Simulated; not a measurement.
Results of r²SCAN (plane waves, PAW) for chalcopyrite ZnGeP2.

Settings: plane-wave cutoff 560 eV, 10×10×10 k mesh, Fermi–Dirac smearing 0.01 eV, scalar-relativistic PAW data made under PBE.

Response to compression and expansion (c/a stays at 1.971):

Shape and atoms are relaxed at each volume.

| V (Å³/atom) | P (GPa) | direct gap at Γ (eV) | smallest gap on the k mesh (eV) |
|---|---|---|---|
| 19.100 | 3.78 | 1.536 | 1.393 |
| 19.498 | 1.78 | 1.583 | 1.424 |
| 19.896 | 0.00 | 1.624 | 1.452 |
| 20.294 | -1.60 | 1.668 | 1.477 |
| 20.692 | -3.03 | 1.565 | 1.448 |

The fundamental gap (1.43 eV at the equilibrium volume, with added k points) lies elsewhere than Γ–Γ.

Measured, for comparison: band gap 2.05 eV (temperature not stated, no zero-point or thermal correction, pseudodirect, our sources range from 1.80 to 2.20; as tabulated in Rashkeev et al. (1999), arXiv:cond-mat/9809378).

Note: the bulk modulus comes from volumes at which shape and atoms were relaxed.

Spin–orbit coupling is not included.
